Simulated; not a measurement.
According to the unnamed program at the r²SCAN level (PAW), Pt in the fcc (Cu type) structure (Fm-3m) relaxes to a = 3.940 Å. Pt has 12 nearest neighbours from 2.79 Å (cuboctahedral).

Electronic character: metallic (no gap).

Measured, for comparison: a (Å) 3.913 [static lattice; 0 K; as given in Daniel Mejia-Rodriguez, S. B. Trickey, Physical review. B. (2018), arXiv:1807.09216] against 3.940. The calculation is for a static lattice.

The cell was relaxed with r²SCAN under the symmetry of its start. The run is not spin-polarised. Spin–orbit coupling is left out wherever it is not named.

Potentials: the later of the program's two PAW sets.
